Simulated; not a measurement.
**C2H (doublet): from Hartree-Fock to the top rungs at distance C1–H3 = 1.168 Å, 6-31G**

Aim: climb from Hartree-Fock through coupled cluster and multireference methods for C2H (doublet) at one geometry and basis, and see what each rung misses.

The runs use an electronic-structure code, Gaussian basis; 6-31G, core rule «outside noble gas», up to 2 orbitals frozen.

To be run: UHF; CCSD(T) on ROHF; CCSD(T) on UHF; BCCD(T) on ROHF; CISD; CCSDT(Q) on ROHF; CCSDT(Q) on UHF; CCSDTQ on ROHF; CASSCF and MRCISD+Q, 3 electrons in 3 orbitals; CASSCF and NEVPT2, 3 electrons in 3 orbitals; CASSCF and MRCISD+Q, 9 electrons in 9 orbitals; CASSCF and MRCISD+Q(relaxed), 9 electrons in 9 orbitals; CASSCF and NEVPT2, 9 electrons in 9 orbitals; Full CI.

22 further runs of the same task are left out: 1 for a mislabelled method, 18 that didn't finish, 3 set aside as unsound or not needed.

## Step 1: The geometry

The geometry derives from a PBE0/def2-TZVP stationary point (not a proven minimum). One bond is set to the value named and the two fragments are kept rigid.

3 atoms, charge 0, spin multiplicity 2.

Atoms are counted from 1 here; the program's logs count them from 0.

Bond lengths: C1–C2 1.200 Å, C1–H3 1.168 Å. Angles: C2–C1–H3 180.0°.

In the tables R marks a restricted open-shell determinant and U an unrestricted one; 'pair' is the active space of 3 electrons in 3 orbitals; 'valence' is the active space of 9 electrons in 9 orbitals; energies count from the table's Hartree-Fock row.

## Step 2: UHF

in.yaml reads:

```yaml
crystal:
  periodic: [false, false, false]
  atoms:
    - {symbol: C, position_ang: [0.000000, 0.000000, 0.010739]}
    - {symbol: C, position_ang: [0.000000, 0.000000, -1.189477]}
    - {symbol: H, position_ang: [0.000000, 0.000000, 1.178739]}
basis:
  gaussian: {orbitals: 6-31G}
magnetization: {spin_polarized: true, initial_magnetization: 1}
hamiltonian: {xc: hf}
output: {orbitals: {seedname: orbitals}}
```

Run with:

```
> dft run in.yaml --threads 1 --pin off --events-out ev --progress --plain --max-ram 2393MiB
```

Log:

```text
Functional definition: HF
  name "HF"
  cite "Fock, Z. Phys. 61, 126 (1930) doi:10.1007/BF01340294"
  parent pbe
  exchange = exact_x
  correlation = 0
286 factors; integrals over basis functions are off by at most 2.4e-4 eV
mean field evaluation 1: about -2069.3903 eV, gradient 1.1e1 eV
mean field evaluation 2: about -2069.4007 eV, gradient 1.1e1 eV
mean field evaluation 4: about -2070.7802 eV, gradient 3.1e0 eV
mean field evaluation 8: about -2071.2602 eV, gradient 6.8e-1 eV
mean field evaluation 16: about -2071.2913 eV, gradient 1.3e-5 eV
mean field evaluation 32: about -2070.3475 eV, gradient 4.2e-2 eV
mean field -2071.29129673 eV, -76.1185511833 hartree, gradient 1.3e-5 eV, S^2 1.213851; 2 other end points of the search recorded, 0 dependent functions left out
reference -2071.29129673 eV, -76.1185511833 hartree; 7, 6 occupied and 13, 14 virtual orbitals, 286 factors
Total energy: -2071.29129673 eV, -76.1185511833 hartree
```

Wall time 0.6 s (1 thread of Arm Neoverse V2, shared host).

From the report: ⟨S²⟩ of the determinant 1.214 (pure doublet: 0.75).

## Step 3: CCSD(T) on ROHF

in.yaml: that of step 2 with these lines changed.

```diff
@@ -8,4 +8,3 @@
   gaussian: {orbitals: 6-31G}
-magnetization: {spin_polarized: true, initial_magnetization: 1}
-hamiltonian: {xc: hf}
-output: {orbitals: {seedname: orbitals}}
+magnetization: {spin_polarized: false, initial_magnetization: 1}
+correlation: {method: ccsd_t, electrons: outside_noble_gas}
```

Launched as before.

Log, shortened:

```text
Functional definition: HF
  name "HF"
  cite "Fock, Z. Phys. 61, 126 (1930) doi:10.1007/BF01340294"
  parent pbe
[...]
286 factors; integrals over basis functions are off by at most 2.4e-4 eV
[...]
mean field -2070.75130049 eV, -76.0987066875 hartree, gradient 2.7e-6 eV, S^2 0.750000; 6 other end points of the search recorded, 0 dependent functions left out
[...]
determinant -2070.75130049 eV, -76.0987066875 hartree, with singles and doubles -2075.89942300 eV, -76.2878967002 hartree
determinant -2070.30942889 eV, -76.0824682056 hartree, with singles and doubles -2074.55448216 eV, -76.2384710360 hartree
2 core orbitals not correlated: weight in the atoms' cores, before any rotation towards them, 1.000 or more for the frozen orbitals, at most 0.000 for the correlated occupied ones
reference -2070.75130049 eV, -76.0987066875 hartree; 5, 4 occupied and 13, 14 virtual orbitals, 286 factors
second order -4.57133278 eV of doubles, -0.04936755 eV of singles
cycle   1  -5.14868928 eV  change   -5.7e-4 eV  update   2.4e-3
[...]
cycle   8  -5.15266125 eV  change   -8.7e-6 eV  update   3.2e-6
perturbative correction -0.16225314 eV, -0.0059626929 hartree
Total energy: -2076.06621489 eV, -76.2940261888 hartree
```

Run time: 0.48 s. Hardware: 1 thread of Arm Neoverse V2, shared host.

From the report: correlation -5.3149 eV; T1 0.030; largest double amplitude 0.12.

## Step 4: CCSD(T) on UHF

in.yaml: that of step 3 with these lines changed.

```diff
@@ -8,3 +8,3 @@
   gaussian: {orbitals: 6-31G}
-magnetization: {spin_polarized: false, initial_magnetization: 1}
+magnetization: {spin_polarized: true, initial_magnetization: 1}
 correlation: {method: ccsd_t, electrons: outside_noble_gas}
```

Launched as before.

Log, shortened:

```text
Functional definition: HF
  name "HF"
  cite "Fock, Z. Phys. 61, 126 (1930) doi:10.1007/BF01340294"
  parent pbe
[...]
286 factors; integrals over basis functions are off by at most 2.4e-4 eV
[...]
mean field -2071.29129673 eV, -76.1185511833 hartree, gradient 1.2e-6 eV, S^2 1.213853; 7 other end points of the search recorded, 0 dependent functions left out
determinant -2071.29129673 eV, -76.1185511833 hartree, with singles and doubles -2075.88986787 eV, -76.2875455556 hartree
determinant -2070.34747268 eV, -76.0838662889 hartree, with singles and doubles -2074.55629386 eV, -76.2385376145 hartree
2 core orbitals not correlated: weight in the atoms' cores, before any rotation towards them, 1.000 or more for the frozen orbitals, at most 0.000 for the correlated occupied ones
reference -2071.29129673 eV, -76.1185511833 hartree; 5, 4 occupied and 13, 14 virtual orbitals, 286 factors
second order -3.53946764 eV of doubles, -0.00000000 eV of singles
cycle   1  -4.59961475 eV  change   -1.0e-3 eV  update   3.7e-3
[...]
cycle   9  -4.61195508 eV  change    1.9e-6 eV  update   1.6e-6
perturbative correction -0.14091352 eV, -0.0051784765 hartree
Total energy: -2076.04416534 eV, -76.2932158830 hartree
```

It took 0.51 s on 1 thread of Arm Neoverse V2, shared host.

From the report: ⟨S²⟩ of the determinant 1.214 (pure doublet: 0.75); correlation -4.7529 eV; T1 0.068; largest double amplitude 0.12.

## Step 5: BCCD(T) on ROHF

in.yaml: that of step 4 with these lines changed.

```diff
@@ -8,3 +8,3 @@
   gaussian: {orbitals: 6-31G}
-magnetization: {spin_polarized: true, initial_magnetization: 1}
-correlation: {method: ccsd_t, electrons: outside_noble_gas}
+magnetization: {spin_polarized: false, initial_magnetization: 1}
+correlation: {method: bccd_t, electrons: outside_noble_gas}
```

Same command.

Log, shortened:

```text
Functional definition: HF
  name "HF"
  cite "Fock, Z. Phys. 61, 126 (1930) doi:10.1007/BF01340294"
  parent pbe
[...]
286 factors; integrals over basis functions are off by at most 2.4e-4 eV
[...]
mean field -2070.75130049 eV, -76.0987066875 hartree, gradient 2.7e-6 eV, S^2 0.750000; 6 other end points of the search recorded, 0 dependent functions left out
[...]
determinant -2070.75130049 eV, -76.0987066875 hartree, with singles and doubles -2075.89942300 eV, -76.2878967002 hartree
determinant -2070.30942889 eV, -76.0824682056 hartree, with singles and doubles -2074.55448216 eV, -76.2384710360 hartree
2 core orbitals not correlated: weight in the atoms' cores, before any rotation towards them, 1.000 or more for the frozen orbitals, at most 0.000 for the correlated occupied ones
reference -2070.75130049 eV, -76.0987066875 hartree; 5, 4 occupied and 13, 14 virtual orbitals, 286 factors
second order -4.57133278 eV of doubles, -0.04936755 eV of singles
cycle   1  -5.13551059 eV  change    1.3e-2 eV  update   8.8e-3
[...]
cycle  11  -5.13988609 eV  change    7.3e-6 eV  update   2.4e-6
perturbative correction -0.17238237 eV, -0.0063349354 hartree
Total energy: -2076.06356895 eV, -76.2939289526 hartree
```

It took 0.6 s on 1 thread of Arm Neoverse V2, shared host.

From the report: correlation -5.3123 eV; largest double amplitude 0.12.

## Step 6: CISD

in.yaml: that of step 5 with these lines changed.

```diff
@@ -9,2 +9,2 @@
 magnetization: {spin_polarized: false, initial_magnetization: 1}
-correlation: {method: bccd_t, electrons: outside_noble_gas}
+correlation: {active_space: {ras: {orbitals: [4, 1, 13], electrons: 9, max_holes: 2, max_particles: 2}, fixed_orbitals: true}}
```

The command is unchanged.

Log:

```text
Functional definition: HF
  name "HF"
  cite "Fock, Z. Phys. 61, 126 (1930) doi:10.1007/BF01340294"
  parent pbe
  exchange = exact_x
  correlation = 0
286 factors; integrals over basis functions are off by at most 2.4e-4 eV
mean field evaluation 1: about -2069.3479 eV, gradient 1.3e1 eV
mean field evaluation 2: about -2069.3582 eV, gradient 1.3e1 eV
mean field evaluation 4: about -2070.7278 eV, gradient 2.3e0 eV
mean field evaluation 8: about -2070.7513 eV, gradient 4.3e-2 eV
mean field evaluation 16: about -2070.3094 eV, gradient 6.0e-2 eV
mean field -2070.75130049 eV, -76.0987066875 hartree, gradient 2.7e-6 eV, S^2 0.750000; 6 other end points of the search recorded, 0 dependent functions left out
reference -2070.75130049 eV, -76.0987066875 hartree; 7, 6 occupied and 13, 14 virtual orbitals, 286 factors
state -2075.50288219 eV, -76.2733240939 hartree
Total energy: -2075.50288219 eV, -76.2733240939 hartree
```

Run time: 0.48 s. Hardware: 1 thread of Arm Neoverse V2, shared host.

From the report: 2,084 determinants.

## Step 7: CCSDT(Q) on ROHF

in.yaml: that of step 6 with these lines changed.

```diff
@@ -9,2 +9,2 @@
 magnetization: {spin_polarized: false, initial_magnetization: 1}
-correlation: {active_space: {ras: {orbitals: [4, 1, 13], electrons: 9, max_holes: 2, max_particles: 2}, fixed_orbitals: true}}
+correlation: {method: ccsdt_q, electrons: outside_noble_gas}
```

Same command.

Log, shortened:

```text
Functional definition: HF
  name "HF"
  cite "Fock, Z. Phys. 61, 126 (1930) doi:10.1007/BF01340294"
  parent pbe
[...]
444 factors; integrals over basis functions are off by at most 6.6e-8 eV
[...]
mean field -2070.75146968 eV, -76.0987129051 hartree, gradient 2.7e-6 eV, S^2 0.750000; 6 other end points of the search recorded, 0 dependent functions left out
[...]
determinant -2070.75146968 eV, -76.0987129051 hartree, with singles and doubles -2075.89956365 eV, -76.2879018690 hartree
determinant -2070.30956717 eV, -76.0824732872 hartree, with singles and doubles -2074.55460908 eV, -76.2384757000 hartree
2 core orbitals not correlated: weight in the atoms' cores, before any rotation towards them, 1.000 or more for the frozen orbitals, at most 0.000 for the correlated occupied ones
reference -2070.75146968 eV, -76.0987129051 hartree; 5, 4 occupied and 13, 14 virtual orbitals, 444 factors
second order -4.57136462 eV of doubles, -0.04936795 eV of singles
cycle   1  -4.72385086 eV  change   -9.9e-2 eV  update   8.5e-2
[...]
cycle  16  -5.32484066 eV  change    5.9e-7 eV  update   9.2e-7
perturbative correction -0.02804100 eV, -0.0010304879 hartree
Total energy: -2076.10435134 eV, -76.2954276778 hartree
```

It took 3.1 s on 1 thread of Arm Neoverse V2, shared host.

From the report: correlation -5.3529 eV; T1 0.029; largest double amplitude 0.12.

## Step 8: CCSDT(Q) on UHF

in.yaml: that of step 7 with these lines changed.

```diff
@@ -8,3 +8,3 @@
   gaussian: {orbitals: 6-31G}
-magnetization: {spin_polarized: false, initial_magnetization: 1}
+magnetization: {spin_polarized: true, initial_magnetization: 1}
 correlation: {method: ccsdt_q, electrons: outside_noble_gas}
```

The command is unchanged.

Log, shortened:

```text
Functional definition: HF
  name "HF"
  cite "Fock, Z. Phys. 61, 126 (1930) doi:10.1007/BF01340294"
  parent pbe
[...]
444 factors; integrals over basis functions are off by at most 6.6e-8 eV
[...]
mean field -2071.29144576 eV, -76.1185566598 hartree, gradient 1.2e-6 eV, S^2 1.213833; 7 other end points of the search recorded, 0 dependent functions left out
determinant -2071.29144576 eV, -76.1185566598 hartree, with singles and doubles -2075.89001206 eV, -76.2875508545 hartree
determinant -2070.34760941 eV, -76.0838713137 hartree, with singles and doubles -2074.55642154 eV, -76.2385423069 hartree
2 core orbitals not correlated: weight in the atoms' cores, before any rotation towards them, 1.000 or more for the frozen orbitals, at most 0.000 for the correlated occupied ones
reference -2071.29144576 eV, -76.1185566598 hartree; 5, 4 occupied and 13, 14 virtual orbitals, 444 factors
second order -3.53952736 eV of doubles, -0.00000000 eV of singles
cycle   1  -3.82399923 eV  change   -2.8e-1 eV  update   9.8e-2
[...]
cycle  17  -4.78354270 eV  change   -8.1e-7 eV  update   7.5e-7
perturbative correction -0.02312628 eV, -0.0008498751 hartree
Total energy: -2076.09811473 eV, -76.2951984867 hartree
```

Run time: 2.8 s. Hardware: 1 thread of Arm Neoverse V2, shared host.

From the report: ⟨S²⟩ of the determinant 1.214 (pure doublet: 0.75); correlation -4.8067 eV; T1 0.070; largest double amplitude 0.13.

## Step 9: CCSDTQ on ROHF

in.yaml: that of step 8 with these lines changed.

```diff
@@ -8,3 +8,3 @@
   gaussian: {orbitals: 6-31G}
-magnetization: {spin_polarized: true, initial_magnetization: 1}
-correlation: {method: ccsdt_q, electrons: outside_noble_gas}
+magnetization: {spin_polarized: false, initial_magnetization: 1}
+correlation: {method: ccsdtq, electrons: outside_noble_gas}
```

Launched as before.

Log, shortened:

```text
Functional definition: HF
  name "HF"
  cite "Fock, Z. Phys. 61, 126 (1930) doi:10.1007/BF01340294"
  parent pbe
[...]
444 factors; integrals over basis functions are off by at most 6.6e-8 eV
[...]
mean field -2070.75146968 eV, -76.0987129051 hartree, gradient 2.7e-6 eV, S^2 0.750000; 6 other end points of the search recorded, 0 dependent functions left out
[...]
determinant -2070.75146968 eV, -76.0987129051 hartree, with singles and doubles -2075.89956365 eV, -76.2879018690 hartree
determinant -2070.30956717 eV, -76.0824732872 hartree, with singles and doubles -2074.55460908 eV, -76.2384757000 hartree
2 core orbitals not correlated: weight in the atoms' cores, before any rotation towards them, 1.000 or more for the frozen orbitals, at most 0.000 for the correlated occupied ones
reference -2070.75146968 eV, -76.0987129051 hartree; 5, 4 occupied and 13, 14 virtual orbitals, 444 factors
second order -4.57136462 eV of doubles, -0.04936795 eV of singles
cycle   1  -4.72385086 eV  change   -9.9e-2 eV  update   8.6e-2
[...]
cycle  20  -5.35033660 eV  change   -2.5e-7 eV  update   1.9e-7
Total energy: -2076.10180628 eV, -76.2953341484 hartree
```

It took 30 s on 1 thread of Arm Neoverse V2, shared host; peak memory 0.32 GiB.

From the report: correlation -5.3503 eV; T1 0.029; largest double amplitude 0.12.

## Step 10: CASSCF and MRCISD+Q, 3 electrons in 3 orbitals

in.yaml: that of step 9 with these lines changed.

```diff
@@ -9,2 +9,2 @@
 magnetization: {spin_polarized: false, initial_magnetization: 1}
-correlation: {method: ccsdtq, electrons: outside_noble_gas}
+correlation: {method: fic_mrcisd_q, electrons: outside_noble_gas, active_space: {window: {electrons: 3, orbitals: 3}}}
```

Same command.

Log, shortened:

```text
Functional definition: HF
  name "HF"
  cite "Fock, Z. Phys. 61, 126 (1930) doi:10.1007/BF01340294"
  parent pbe
[...]
286 factors; integrals over basis functions are off by at most 2.4e-4 eV
[...]
mean field -2070.75130049 eV, -76.0987066875 hartree, gradient 2.7e-6 eV, S^2 0.750000; 6 other end points of the search recorded, 0 dependent functions left out
reference -2070.75130049 eV, -76.0987066875 hartree; 7, 6 occupied and 13, 14 virtual orbitals, 286 factors
state -2071.62051029 eV, -76.1306495583 hartree
contracted CI cycle   1: correlation 0.00000000 eV, 0.0000000000 hartree, residual 1.56e1 eV
contracted CI cycle   2: correlation -3.77626073 eV, -0.1387750222 hartree, residual 3.38e0 eV
contracted CI cycle   3: correlation -4.02086837 eV, -0.1477641873 hartree, residual 1.10e0 eV
contracted CI cycle   4: correlation -4.04877480 eV, -0.1487897297 hartree, residual 3.32e-1 eV
[...]
contracted CI cycle   2: correlation -3.28089579 eV, -0.1205706966 hartree, residual 2.85e0 eV
contracted CI cycle   3: correlation -3.44338807 eV, -0.1265421775 hartree, residual 8.32e-1 eV
contracted CI cycle   4: correlation -3.45821798 eV, -0.1270871665 hartree, residual 2.22e-1 eV
contracted CI cycle   5: correlation -3.45943585 eV, -0.1271319225 hartree, residual 8.40e-2 eV
contracted CI cycle   6: correlation -3.45959567 eV, -0.1271377957 hartree, residual 3.27e-2 eV
contracted CI cycle   7: correlation -3.45962007 eV, -0.1271386926 hartree, residual 1.02e-2 eV
contracted CI cycle   8: correlation -3.45962237 eV, -0.1271387772 hartree, residual 2.92e-3 eV
contracted CI cycle   9: correlation -3.45962256 eV, -0.1271387840 hartree, residual 9.34e-4 eV
state -2070.95261427 eV, -76.1061048324 hartree; corrected -2074.66194966 eV, -76.2424203936 hartree
state -2071.62051029 eV, -76.1306495583 hartree; corrected -2076.05390784 eV, -76.2935739132 hartree
Total energy: -2076.05390784 eV, -76.2935739132 hartree
```

Run time: 0.57 s. Hardware: 1 thread of Arm Neoverse V2, shared host.

From the report: 5 determinants; active occupations 1.91, 1.00, 0.09.

## Step 11: CASSCF and NEVPT2, 3 electrons in 3 orbitals

in.yaml: that of step 10 with these lines changed.

```diff
@@ -9,2 +9,2 @@
 magnetization: {spin_polarized: false, initial_magnetization: 1}
-correlation: {method: fic_mrcisd_q, electrons: outside_noble_gas, active_space: {window: {electrons: 3, orbitals: 3}}}
+correlation: {method: sc_nevpt2, electrons: outside_noble_gas, active_space: {window: {electrons: 3, orbitals: 3}}}
```

The command is unchanged.

Log, shortened:

```text
Functional definition: HF
  name "HF"
  cite "Fock, Z. Phys. 61, 126 (1930) doi:10.1007/BF01340294"
  parent pbe
[...]
286 factors; integrals over basis functions are off by at most 2.4e-4 eV
[...]
mean field -2070.75130049 eV, -76.0987066875 hartree, gradient 2.7e-6 eV, S^2 0.750000; 6 other end points of the search recorded, 0 dependent functions left out
reference -2070.75130049 eV, -76.0987066875 hartree; 7, 6 occupied and 13, 14 virtual orbitals, 286 factors
state -2071.62051029 eV, -76.1306495583 hartree
state -2071.62051029 eV, -76.1306495583 hartree; corrected -2075.46290024 eV, -76.2718547846 hartree
state -2070.95261427 eV, -76.1061048324 hartree
state -2070.95261427 eV, -76.1061048324 hartree; corrected -2073.99293783 eV, -76.2178346622 hartree
state -2071.62051029 eV, -76.1306495583 hartree; corrected -2075.46290024 eV, -76.2718547846 hartree
Total energy: -2075.46290024 eV, -76.2718547846 hartree
```

It took 0.27 s on 1 thread of Arm Neoverse V2, shared host.

From the report: 5 determinants; active occupations 1.91, 1.00, 0.09.

## Step 12: CASSCF and MRCISD+Q, 9 electrons in 9 orbitals

in.yaml: that of step 11 with these lines changed.

```diff
@@ -9,2 +9,2 @@
 magnetization: {spin_polarized: false, initial_magnetization: 1}
-correlation: {method: sc_nevpt2, electrons: outside_noble_gas, active_space: {window: {electrons: 3, orbitals: 3}}}
+correlation: {method: fic_mrcisd_q, electrons: outside_noble_gas, active_space: {window: {electrons: 9, orbitals: 9}, shells: [{species: C, l: s, shell: 2}, {species: C, l: p, shell: 2}, {species: H, l: s, shell: 1}]}}
```

Same command.

Log, shortened:

```text
Functional definition: HF
  name "HF"
  cite "Fock, Z. Phys. 61, 126 (1930) doi:10.1007/BF01340294"
  parent pbe
[...]
444 factors; integrals over basis functions are off by at most 6.6e-8 eV
[...]
mean field -2070.75146968 eV, -76.0987129051 hartree, gradient 2.7e-6 eV, S^2 0.750000; 6 other end points of the search recorded, 0 dependent functions left out
reference -2070.75146968 eV, -76.0987129051 hartree; 7, 6 occupied and 13, 14 virtual orbitals, 444 factors
state -2074.84174282 eV, -76.2490276705 hartree
contracted CI cycle   1: correlation 0.00000000 eV, 0.0000000000 hartree, residual 8.58e0 eV
contracted CI cycle   2: correlation -1.17759863 eV, -0.0432759514 hartree, residual 1.73e0 eV
contracted CI cycle   3: correlation -1.22157409 eV, -0.0448920199 hartree, residual 3.50e-1 eV
contracted CI cycle   4: correlation -1.22349273 eV, -0.0449625285 hartree, residual 7.49e-2 eV
contracted CI cycle   5: correlation -1.22357036 eV, -0.0449653813 hartree, residual 1.61e-2 eV
contracted CI cycle   6: correlation -1.22357401 eV, -0.0449655157 hartree, residual 3.37e-3 eV
contracted CI cycle   7: correlation -1.22357417 eV, -0.0449655213 hartree, residual 7.43e-4 eV
state -2074.84174282 eV, -76.2490276705 hartree; corrected -2076.09260473 eV, -76.2949959978 hartree
Total energy: -2076.09260473 eV, -76.2949959978 hartree
Checks for a lower state left out: starts, orbital_swaps
```

Wall time 4.2 s (1 thread of Arm Neoverse V2, shared host); peak memory 0.32 GiB.

From the report: 4,076 determinants; active occupations 1.98, 1.97, 1.91, 1.91, 1.00, 0.09, 0.09, 0.03, 0.01.

(Part 1 of 2 ends here.)
